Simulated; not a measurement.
# B2 (singlet): from Hartree-Fock to the top rungs at distance B1–B2 = 1.507 Å, cc-pVTZ

Aim: climb from Hartree-Fock through coupled cluster and multireference methods for B2 (singlet) at one geometry and basis, and see what each rung misses.

The runs use an electronic-structure code, Gaussian basis; cc-pVTZ, core rule «outside noble gas», up to 2 orbitals frozen.

The runs, in order: UHF; CCSD(T) on RHF; CCSD(T) on UHF; BCCD(T) on RHF; CISD; CCSDT(Q) on RHF; CCSDT(Q) on UHF; CCSDTQ on RHF; CASSCF and MRCISD+Q, 2 electrons in 2 orbitals; CASSCF and NEVPT2, 2 electrons in 2 orbitals; CASSCF and MRCISD+Q, 6 electrons in 8 orbitals; CASSCF and NEVPT2, 6 electrons in 8 orbitals; Full CI.

2 further runs of the same task are left out: 2 for a known fault of the program.

## (1) What is computed

The geometry derives from a PBE0/def2-TZVP stationary point (not a proven minimum). One bond is set to the value named and the two fragments are kept rigid.

2 atoms, charge 0, spin multiplicity 1.

Atoms are counted from 1 here; the program's logs count them from 0.

Bond lengths: B1–B2 1.507 Å.

In the tables R marks a restricted determinant and U an unrestricted one; 'pair' is the active space of 2 electrons in 2 orbitals; 'valence' is the active space of 6 electrons in 8 orbitals; energies count from the table's Hartree-Fock row.

## (2) UHF

in.yaml reads:

```yaml
crystal:
  periodic: [false, false, false]
  atoms:
    - {symbol: B, position_ang: [0.000000, 0.000000, 0.000000]}
    - {symbol: B, position_ang: [0.000000, 0.000000, 1.507000]}
basis:
  gaussian: {orbitals: cc-pVTZ}
magnetization: {spin_polarized: true, initial_magnetization: 0}
hamiltonian: {xc: hf}
output: {orbitals: {seedname: orbitals}}
```

Command:

```console
dft run in.yaml --threads 1 --pin off --events-out ev --progress --plain --max-ram 4096MiB --backend cpu
```

The program printed:

```text
Functional definition: HF
  name "HF"
  cite "Fock, Z. Phys. 61, 126 (1930) doi:10.1007/BF01340294"
  parent pbe
  exchange = exact_x
  correlation = 0
506 factors; their error is unknown
mean field evaluation 1: about -1333.9335 eV, gradient 4.7e0 eV
mean field evaluation 2: about -1334.1951 eV, gradient 1.8e0 eV
mean field evaluation 4: about -1334.2366 eV, gradient 8.5e-2 eV
mean field evaluation 8: about -1334.2538 eV, gradient 2.7e-5 eV
mean field evaluation 16: about -1334.4335 eV, gradient 1.2e0 eV
mean field evaluation 32: about -1335.8045 eV, gradient 4.8e0 eV
mean field evaluation 64: about -1335.6877 eV, gradient 3.8e-1 eV
mean field evaluation 96: about -1336.8885 eV, gradient 4.0e0 eV
mean field evaluation 128: about -1335.4392 eV, gradient 8.0e-1 eV
mean field -1337.23930864 eV, -49.1426381793 hartree, gradient 1.3e-5 eV, S^2 1.943293; 8 other end points of the search recorded, 0 dependent functions left out
reference -1337.23930864 eV, -49.1426381793 hartree; 5, 5 occupied and 55, 55 virtual orbitals, 506 factors
Total energy: -1337.23930864 eV, -49.1426381793 hartree
```

Wall time 0.66 s (1 thread of AMD EPYC 7R13, shared host).

From the report: ⟨S²⟩ of the determinant 1.943 (pure singlet: 0.00). The determinant is far from a pure spin state, so its energy mixes those of several spin states (harmless only where they are near-degenerate, as at dissociation).

The unrestricted solution breaks the spin symmetry, so the restricted determinant is unstable here.

## (3) CCSD(T) on RHF

in.yaml reads:

```yaml
crystal:
  periodic: [false, false, false]
  atoms:
    - {symbol: B, position_ang: [0.000000, 0.000000, 0.000000]}
    - {symbol: B, position_ang: [0.000000, 0.000000, 1.507000]}
basis:
  gaussian: {orbitals: cc-pVTZ}
magnetization: {spin_polarized: false}
correlation: {method: ccsd_t, electrons: outside_noble_gas}
output: {forces: true}
```

Launched as before.

The program printed (excerpt; [...] marks lines left out):

```text
Functional definition: HF
  name "HF"
  cite "Fock, Z. Phys. 61, 126 (1930) doi:10.1007/BF01340294"
  parent pbe
[...]
360 factors; integrals over basis functions are off by at most 9.1e-4 eV
[...]
mean field -1334.45094435 eV, -49.0401676815 hartree, gradient 4.5e-6 eV, S^2 0.000000; 11 other end points of the search recorded, 0 dependent functions left out; unrestricted orbitals would lower it
[...]
determinant -1334.45094435 eV, -49.0401676815 hartree, with singles and doubles -1339.57445598 eV, -49.2284532610 hartree
determinant -1334.27161187 eV, -49.0335773345 hartree, with singles and doubles -1338.86897368 eV, -49.2025272648 hartree
determinant -1334.25381542 eV, -49.0329233270 hartree, with singles and doubles -1340.17384113 eV, -49.2504802591 hartree
determinant -1334.25381542 eV, -49.0329233270 hartree, with singles and doubles -1340.02794842 eV, -49.2451188009 hartree
[...]
unrestricted determinant -1337.23931467 eV, -49.1426384007 hartree, S^2 1.9433
2 core orbitals not correlated: weight in the atoms' cores, before any rotation towards them, 1.000 or more for the frozen orbitals, at most 0.000 for the correlated occupied ones
reference -1334.25381542 eV, -49.0329233270 hartree; 3, 3 occupied and 55, 55 virtual orbitals, 360 factors
second order -4.90344066 eV of doubles, -0.00000000 eV of singles
cycle   1  -5.15746822 eV  change   -2.7e-1 eV  update   1.2e-1
[...]
cycle  17  -5.77798553 eV  change   -1.0e-6 eV  update   4.3e-7
perturbative correction -0.50301951 eV, -0.0184856262 hartree
WARN: these amplitudes may be one of several solutions (largest doubles amplitude 0.31, level shift 0.07 eV)
[...]
Total energy: -1340.53482047 eV, -49.2637460051 hartree
Atom 0 at     0.000000     0.000000     0.000000 Å, force     0.000000    -0.000000    -3.215138 eV/Å
Atom 1 at     0.000000     0.000000     1.507000 Å, force    -0.000000     0.000000     3.215138 eV/Å
Dipole moment:    -0.000000     0.000000    -0.000000 e Å
```

It took 3.5 s on 1 thread of AMD EPYC 7R13, shared host.

From the report: correlation -6.2810 eV; T1 0.040; largest double amplitude 0.31. The report flags that the cluster equations may have other roots.

## (4) CCSD(T) on UHF

in.yaml: that of step 3 with these lines changed.

```diff
@@ -7,3 +7,3 @@
   gaussian: {orbitals: cc-pVTZ}
-magnetization: {spin_polarized: false}
+magnetization: {spin_polarized: true, initial_magnetization: 0}
 correlation: {method: ccsd_t, electrons: outside_noble_gas}
```

Launched as before.

The program printed (excerpt; [...] marks lines left out):

```text
Functional definition: HF
  name "HF"
  cite "Fock, Z. Phys. 61, 126 (1930) doi:10.1007/BF01340294"
  parent pbe
[...]
360 factors; integrals over basis functions are off by at most 9.1e-4 eV
[...]
mean field -1337.23931467 eV, -49.1426384007 hartree, gradient 1.9e-6 eV, S^2 1.943294; 21 other end points of the search recorded, 0 dependent functions left out
determinant -1337.23931467 eV, -49.1426384007 hartree, with singles and doubles -1340.62508688 eV, -49.2670632346 hartree
determinant -1336.38460024 eV, -49.1112282248 hartree, with singles and doubles -1340.01265382 eV, -49.2445567346 hartree
determinant -1336.37934663 eV, -49.1110351582 hartree, with singles and doubles -1340.03900938 eV, -49.2455252838 hartree
determinant -1336.17676772 eV, -49.1035905205 hartree, with singles and doubles -1339.93776813 eV, -49.2418047363 hartree
[...]
2 core orbitals not correlated: weight in the atoms' cores, before any rotation towards them, 1.000 or more for the frozen orbitals, at most 0.000 for the correlated occupied ones
reference -1337.23931467 eV, -49.1426384007 hartree; 3, 3 occupied and 55, 55 virtual orbitals, 360 factors
second order -2.49734406 eV of doubles, -0.00000000 eV of singles
cycle   1  -3.35026431 eV  change   -2.8e-1 eV  update   2.5e-2
[...]
cycle  22  -3.41061362 eV  change   -2.1e-6 eV  update   8.6e-7
perturbative correction -0.27493448 eV, -0.0101036556 hartree
WARN: the results are in doubt because among natural orbitals full CI differs from the method by +0.601 eV
[...]
Total energy: -1340.92486277 eV, -49.2780797952 hartree
Atom 0 at     0.000000     0.000000     0.000000 Å, force    -0.000000     0.000000    -2.192830 eV/Å
Atom 1 at     0.000000     0.000000     1.507000 Å, force     0.000000    -0.000000     2.192830 eV/Å
Dipole moment:    -0.000000    -0.000000     0.000000 e Å
In doubt: among natural orbitals full CI differs from the method by +0.601 eV
```

Wall time 9.5 s (1 thread of AMD EPYC 7R13, shared host); peak memory 0.26 GiB.

From the report: ⟨S²⟩ of the determinant 1.943 (pure singlet: 0.00); correlation -3.6855 eV; T1 0.070; largest double amplitude 0.15. The determinant is far from a pure spin state, so its energy mixes those of several spin states (harmless only where they are near-degenerate, as at dissociation). The program marks this result as in doubt; its last lines say why.

## (5) BCCD(T) on RHF

in.yaml reads:

```yaml
crystal:
  periodic: [false, false, false]
  atoms:
    - {symbol: B, position_ang: [0.000000, 0.000000, 0.000000]}
    - {symbol: B, position_ang: [0.000000, 0.000000, 1.507000]}
basis:
  gaussian: {orbitals: cc-pVTZ}
magnetization: {spin_polarized: false}
correlation: {method: bccd_t, electrons: outside_noble_gas}
```

Launched as before.

The program printed (excerpt; [...] marks lines left out):

```text
Functional definition: HF
  name "HF"
  cite "Fock, Z. Phys. 61, 126 (1930) doi:10.1007/BF01340294"
  parent pbe
[...]
360 factors; integrals over basis functions are off by at most 9.1e-4 eV
[...]
mean field -1334.45094435 eV, -49.0401676815 hartree, gradient 4.5e-6 eV, S^2 0.000000; 11 other end points of the search recorded, 0 dependent functions left out; unrestricted orbitals would lower it
[...]
determinant -1334.45094435 eV, -49.0401676815 hartree, with singles and doubles -1339.57445598 eV, -49.2284532610 hartree
determinant -1334.27161187 eV, -49.0335773345 hartree, with singles and doubles -1338.86897368 eV, -49.2025272648 hartree
determinant -1334.25381542 eV, -49.0329233270 hartree, with singles and doubles -1340.17384113 eV, -49.2504802591 hartree
determinant -1334.25381542 eV, -49.0329233270 hartree, with singles and doubles -1340.02794842 eV, -49.2451188009 hartree
[...]
determinant -1334.25381542 eV, -49.0329233270 hartree, with singles and doubles -1340.03179179 eV, -49.2452600421 hartree
determinant -1334.25381542 eV, -49.0329233270 hartree, with singles and doubles -1340.03179504 eV, -49.2452601615 hartree
unrestricted determinant -1337.23931467 eV, -49.1426384007 hartree, S^2 1.9433
2 core orbitals not correlated: weight in the atoms' cores, before any rotation towards them, 1.000 or more for the frozen orbitals, at most 0.000 for the correlated occupied ones
reference -1334.25381542 eV, -49.0329233270 hartree; 3, 3 occupied and 55, 55 virtual orbitals, 360 factors
second order -4.90344066 eV of doubles, -0.00000000 eV of singles
cycle   1  -5.70600417 eV  change    7.2e-2 eV  update   1.6e-2
[...]
cycle  14  -5.72966511 eV  change   -4.3e-6 eV  update   1.4e-6
perturbative correction -0.54751810 eV, -0.0201209190 hartree
WARN: these amplitudes may be one of several solutions (largest doubles amplitude 0.32, level shift 0.07 eV)
Total energy: -1340.53099863 eV, -49.2636055551 hartree
```

Run time: 3 s. Hardware: 1 thread of AMD EPYC 7R13, shared host.

From the report: correlation -6.2772 eV; largest double amplitude 0.32. The report flags that the cluster equations may have other roots.

## (6) CISD

in.yaml reads:

```yaml
crystal:
  periodic: [false, false, false]
  atoms:
    - {symbol: B, position_ang: [0.000000, 0.000000, 0.000000]}
    - {symbol: B, position_ang: [0.000000, 0.000000, 1.507000]}
basis:
  gaussian: {orbitals: cc-pVTZ}
correlation: {active_space: {ras: {orbitals: [3, 0, 55], electrons: 6, max_holes: 2, max_particles: 2}, fixed_orbitals: true}}
```

Same command.

The program printed:

```text
Functional definition: HF
  name "HF"
  cite "Fock, Z. Phys. 61, 126 (1930) doi:10.1007/BF01340294"
  parent pbe
  exchange = exact_x
  correlation = 0
360 factors; integrals over basis functions are off by at most 9.1e-4 eV
mean field evaluation 1: about -1333.9503 eV, gradient 6.7e0 eV
mean field evaluation 2: about -1333.9503 eV, gradient 6.7e0 eV
mean field evaluation 4: about -1334.2510 eV, gradient 5.5e-1 eV
mean field evaluation 8: about -1334.2538 eV, gradient 2.3e-4 eV
mean field evaluation 16: about -1334.4509 eV, gradient 5.5e-4 eV
mean field evaluation 32: about -1334.2716 eV, gradient 2.0e-5 eV
mean field evaluation 64: about -1334.1462 eV, gradient 5.2e0 eV
mean field -1334.45094435 eV, -49.0401676815 hartree, gradient 4.5e-6 eV, S^2 0.000000; 10 other end points of the search recorded, 0 dependent functions left out
reference -1334.45094435 eV, -49.0401676815 hartree; 5, 5 occupied and 55, 55 virtual orbitals, 360 factors
state -1339.04640252 eV, -49.2090476543 hartree
Total energy: -1339.04640252 eV, -49.2090476543 hartree
```

Wall time 1.4 s (1 thread of AMD EPYC 7R13, shared host).

From the report: 9,800 determinants.

## (7) CCSDT(Q) on RHF

in.yaml reads:

```yaml
crystal:
  periodic: [false, false, false]
  atoms:
    - {symbol: B, position_ang: [0.000000, 0.000000, 0.000000]}
    - {symbol: B, position_ang: [0.000000, 0.000000, 1.507000]}
basis:
  gaussian: {orbitals: cc-pVTZ}
magnetization: {spin_polarized: false}
correlation: {method: ccsdt_q, electrons: outside_noble_gas}
```

The command is unchanged.

The program printed (excerpt; [...] marks lines left out):

```text
Functional definition: HF
  name "HF"
  cite "Fock, Z. Phys. 61, 126 (1930) doi:10.1007/BF01340294"
  parent pbe
[...]
693 factors; integrals over basis functions are off by at most 1.5e-7 eV
[...]
mean field -1334.45094551 eV, -49.0401677241 hartree, gradient 8.5e-6 eV, S^2 0.000000; 11 other end points of the search recorded, 0 dependent functions left out; unrestricted orbitals would lower it
[...]
determinant -1334.45094551 eV, -49.0401677241 hartree, with singles and doubles -1339.56722329 eV, -49.2281874647 hartree
determinant -1334.27161109 eV, -49.0335773056 hartree, with singles and doubles -1338.85664001 eV, -49.2020740108 hartree
determinant -1334.25381894 eV, -49.0329234564 hartree, with singles and doubles -1340.16257057 eV, -49.2500660736 hartree
determinant -1334.45094551 eV, -49.0401677241 hartree, with singles and doubles -1339.37887789 eV, -49.2212658989 hartree
determinant -1334.27161109 eV, -49.0335773056 hartree, with singles and doubles -1338.76534488 eV, -49.1987189765 hartree
determinant -1334.25381894 eV, -49.0329234564 hartree, with singles and doubles -1340.02795800 eV, -49.2451191529 hartree
unrestricted determinant -1337.23932277 eV, -49.1426386983 hartree, S^2 1.9433
2 core orbitals not correlated: weight in the atoms' cores, before any rotation towards them, 1.000 or more for the frozen orbitals, at most 0.000 for the correlated occupied ones
reference -1334.25381894 eV, -49.0329234564 hartree; 3, 3 occupied and 55, 55 virtual orbitals, 693 factors
second order -4.90346123 eV of doubles, -0.00000000 eV of singles
cycle   1  -5.15746251 eV  change   -2.7e-1 eV  update   1.4e-1
[...]
cycle  26  -6.34588224 eV  change    2.2e-7 eV  update   4.6e-7
perturbative correction -0.11750970 eV, -0.0043184018 hartree
WARN: these amplitudes may be one of several solutions (largest doubles amplitude 0.47, level shift 0.07 eV)
Total energy: -1340.71721088 eV, -49.2704487291 hartree
```

Wall time 13 s (1 thread of AMD EPYC 7R13, shared host); peak memory 0.28 GiB.

From the report: correlation -6.4634 eV; T1 0.039; largest double amplitude 0.47. The report flags that the cluster equations may have other roots.

## (8) CCSDT(Q) on UHF

in.yaml: that of step 7 with these lines changed.

```diff
@@ -7,3 +7,3 @@
   gaussian: {orbitals: cc-pVTZ}
-magnetization: {spin_polarized: false}
+magnetization: {spin_polarized: true, initial_magnetization: 0}
 correlation: {method: ccsdt_q, electrons: outside_noble_gas}
```

Command:

```console
dft run in.yaml --threads 2 --pin off --events-out ev --progress --plain --max-ram 24576MiB --backend cuda --devices 0, --max-vram 18GiB
```

The program printed:

```text
Functional definition: HF
  name "HF"
  cite "Fock, Z. Phys. 61, 126 (1930) doi:10.1007/BF01340294"
  parent pbe
  exchange = exact_x
  correlation = 0
693 factors; integrals over basis functions are off by at most 1.5e-7 eV
mean field evaluation 1: about -1333.9503 eV, gradient 4.7e0 eV
mean field evaluation 2: about -1333.9502 eV, gradient 4.7e0 eV
mean field evaluation 4: about -1334.2510 eV, gradient 3.9e-1 eV
mean field evaluation 8: about -1334.2538 eV, gradient 3.0e-4 eV
mean field evaluation 16: about -1334.4355 eV, gradient 1.2e0 eV
mean field evaluation 32: about -1336.2435 eV, gradient 2.4e-1 eV
mean field evaluation 64: about -1335.7211 eV, gradient 2.4e0 eV
mean field evaluation 96: about -1334.8855 eV, gradient 7.8e0 eV
mean field evaluation 128: about -1336.1768 eV, gradient 2.3e-6 eV
mean field evaluation 160: about -1335.7517 eV, gradient 5.0e-1 eV
mean field evaluation 192: about -1335.7185 eV, gradient 7.7e-1 eV
mean field evaluation 224: about -1337.2024 eV, gradient 5.8e-1 eV
mean field evaluation 256: about -1337.2393 eV, gradient 3.7e-4 eV
mean field evaluation 288: about -1334.1226 eV, gradient 6.0e-2 eV
mean field evaluation 320: about -1337.2393 eV, gradient 2.0e-4 eV
mean field evaluation 352: about -1336.3825 eV, gradient 2.5e-1 eV
mean field evaluation 384: about -1335.7188 eV, gradient 2.1e-1 eV
mean field evaluation 416: about -1334.1216 eV, gradient 1.2e-1 eV
mean field evaluation 448: about -1333.1583 eV, gradient 4.8e0 eV
mean field evaluation 480: about -1335.7258 eV, gradient 4.2e-2 eV
mean field evaluation 512: about -1335.7161 eV, gradient 1.9e-1 eV
mean field evaluation 544: about -1335.0293 eV, gradient 3.4e0 eV
mean field evaluation 576: about -1335.7260 eV, gradient 1.0e-2 eV
mean field evaluation 608: about -1333.9944 eV, gradient 1.7e0 eV
mean field evaluation 640: about -1334.1228 eV, gradient 6.3e-4 eV
mean field evaluation 672: about -1335.7247 eV, gradient 2.4e-1 eV
mean field evaluation 704: about -1334.2538 eV, gradient 1.5e-3 eV
mean field evaluation 736: about -1333.2186 eV, gradient 2.4e0 eV
mean field evaluation 768: about -1333.2510 eV, gradient 4.9e-2 eV
mean field evaluation 800: about -1331.1083 eV, gradient 7.8e-4 eV
mean field evaluation 832: about -1335.3440 eV, gradient 4.0e-4 eV
mean field evaluation 864: about -1334.2789 eV, gradient 6.7e-2 eV
mean field evaluation 896: about -1333.2970 eV, gradient 1.2e-1 eV
mean field evaluation 928: about -1332.2254 eV, gradient 7.0e-2 eV
mean field evaluation 960: about -1335.7259 eV, gradient 6.2e-2 eV
mean field evaluation 992: about -1335.7260 eV, gradient 6.3e-4 eV
mean field evaluation 1024: about -1334.2538 eV, gradient 6.7e-4 eV
mean field evaluation 1056: about -1333.2532 eV, gradient 8.4e-2 eV
mean field evaluation 1088: about -1336.9575 eV, gradient 3.0e0 eV
mean field evaluation 1120: about -1335.3440 eV, gradient 8.4e-4 eV
mean field evaluation 1152: about -1335.7260 eV, gradient 7.3e-4 eV
mean field evaluation 1184: about -1335.7227 eV, gradient 1.1e-1 eV
mean field evaluation 1216: about -1334.2531 eV, gradient 2.0e-1 eV
mean field evaluation 1248: about -1334.0938 eV, gradient 4.5e-1 eV
mean field evaluation 1280: about -1334.2716 eV, gradient 7.0e-3 eV
mean field evaluation 1312: about -1333.8326 eV, gradient 2.5e-2 eV
mean field evaluation 1344: about -1335.7260 eV, gradient 1.4e-2 eV
mean field evaluation 1376: about -1335.7260 eV, gradient 4.1e-4 eV
mean field evaluation 1408: about -1335.3398 eV, gradient 3.6e-1 eV
mean field evaluation 1440: about -1336.3784 eV, gradient 6.5e-2 eV
mean field -1337.23932277 eV, -49.1426386983 hartree, gradient 2.5e-6 eV, S^2 1.943294; 21 other end points of the search recorded, 0 dependent functions left out
determinant -1337.23932277 eV, -49.1426386983 hartree, with singles and doubles -1340.62507818 eV, -49.2670629146 hartree
determinant -1336.38460724 eV, -49.1112284822 hartree, with singles and doubles -1340.01250985 eV, -49.2445514437 hartree
determinant -1336.37935361 eV, -49.1110354146 hartree, with singles and doubles -1340.03898039 eV, -49.2455242183 hartree
determinant -1336.17677541 eV, -49.1035908033 hartree, with singles and doubles -1339.93776388 eV, -49.2418045803 hartree
determinant -1335.72597222 eV, -49.0870240914 hartree, with singles and doubles -1339.93141036 eV, -49.2415710926 hartree
determinant -1334.27161108 eV, -49.0335773054 hartree, with singles and doubles -1338.88471891 eV, -49.2031058912 hartree
determinant -1334.12283022 eV, -49.0281097097 hartree, with singles and doubles -1338.38408690 eV, -49.1847080041 hartree
determinant -1333.83260469 eV, -49.0174441180 hartree, with singles and doubles -1338.69048877 eV, -49.1959680652 hartree
determinant -1336.38654258 eV, -49.1112996044 hartree, with singles and doubles -1339.99304636 eV, -49.2438361740 hartree
determinant -1335.34398745 eV, -49.0729864102 hartree, with singles and doubles -1340.66989641 eV, -49.2687099544 hartree
determinant -1334.25381894 eV, -49.0329234564 hartree, with singles and doubles -1340.02789904 eV, -49.2451169863 hartree
2 core orbitals not correlated: weight in the atoms' cores, before any rotation towards them, 1.000 or more for the frozen orbitals, at most 0.000 for the correlated occupied ones
[... 1 line left out ...]
second order -2.49734694 eV of doubles, -0.00000000 eV of singles
[... 354 lines left out ...]
the amplitudes didn't converge, or were refused; trying again from the screening CCSD amplitudes
[... 334 lines left out ...]
Error: not converged in 300 cycles: update norm 2.098e-2, energy change -2.862e-4 eV, smallest ratio of the change in the update to the step in singles and doubles: 2.4e-7
```

Run time: 68 s. Hardware: 1 × H100 (card shared with other runs) with 2 threads of AMD EPYC 7R13, shared host; peak host memory 0.81 GiB.

The run did not converge; it gives no energy for the table.

(Part 1 of 2 ends here.)
